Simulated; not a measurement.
Chalcopyrite CuGaS2 was calculated with r²SCAN-D4 (PAW).

Settings: plane-wave cutoff 560 eV, 10×10×10 k mesh, Fermi–Dirac smearing 0.01 eV, no spin polarisation, scalar-relativistic PAW data made under PBE.

Shape and atoms are relaxed at each volume.

The direct gap at Γ against volume; x = 100 ln(V/18.351 Å³). One gap is withheld.

```tsv
V (Å³/atom)	x	gap (eV)
17.617	-4.08	?
17.984	-2.02	1.435
18.351	0.00	1.322
18.718	1.98	1.214
19.086	3.93	1.111
```

Fit a straight line to the rows shown, give the volume deformation potential and predict the withheld gap.

Means of the 4 rows: x̄ = 0.973, ȳ = 1.2705 eV. Σ(x − x̄)(y − ȳ) = -1.0710 and Σ(x − x̄)² = 19.663, so the slope is -0.0545 eV per unit of x, and dE_g/d ln V = 100 × (-0.0545) eV. At x = -4.08: 1.2705 + (-0.0545) × (-4.08 − (0.973)) = 1.546 eV. The run gives 1.553 eV, 0.007 eV above the line, as the curve bends the same way over all rows.

Measured, for comparison: band gap 2.5 eV (temperature not stated, not corrected to a static lattice, direct or pseudo-direct at Γ; as tabulated in Ghosh et al. (2024), arXiv:2401.16805).

Spin–orbit coupling is not included.

The program is a code for electronic structure.
